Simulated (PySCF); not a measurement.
Cubic BN: MP2 at its full settings (extrapolated in basis set and k mesh, lattice parameter uncertain by about 0.02 Å) and at cheaper ones, in a cell of 2 atoms. Rows that name a basis but no mesh used 4×4×4 k points.

| level and setting | lattice parameter a (Å) | bulk modulus (GPa) |
|---|---|---|
| MP2 (PySCF) | 3.596 | 399 |
| MP2/6-31G* (PySCF) | 3.599 | 395 |
| MP2/6-31G* (2×2×2 k mesh) (PySCF) | [?] | 369 |
| MP2/GTH-DZVP (PySCF) | 3.585 | 398 |
| MP2/GTH-DZVP (2×2×2 k mesh) (PySCF) | 3.644 | 373 |
| MP2/GTH-SZV (PySCF) | 3.691 | 332 |
| MP2/GTH-SZV (2×2×2 k mesh) (PySCF) | 3.752 | 311 |
| MP2/STO-3G (PySCF) | 3.649 | 431 |
| MP2/STO-3G (2×2×2 k mesh) (PySCF) | 3.697 | 409 |

**Question.** Estimate the withheld entries.

**Answer.** 
- MP2/6-31G* (2×2×2 k mesh) (PySCF), lattice parameter a (Å): 3.660

Largest shifts from the full settings: lattice constant a +4.34 % (MP2/GTH-SZV (2×2×2 k mesh)), against a difference of +0.08 % of the full result from the reference 3.593 Å (measured, corrected for zero-point motion; as tabulated in Goldzak et al. (2022), arXiv:2208.04865); bulk modulus -22 % (MP2/GTH-SZV (2×2×2 k mesh)), against a difference of -2.7 % of the full result from the reference 410 GPa (measured, 0 K value with the zero-point phonon effect removed, our sources range from 388 to 410; as tabulated in Mejia-Rodriguez and Trickey (2018), arXiv:1807.09216).

The full settings aren't shown to be converged themselves.

Run with cheap settings on purpose, which may leave them unconverged: MP2/6-31G*, MP2/6-31G* (2×2×2 k mesh), MP2/GTH-DZVP, MP2/GTH-DZVP (2×2×2 k mesh), MP2/GTH-SZV, MP2/GTH-SZV (2×2×2 k mesh), MP2/STO-3G, MP2/STO-3G (2×2×2 k mesh).
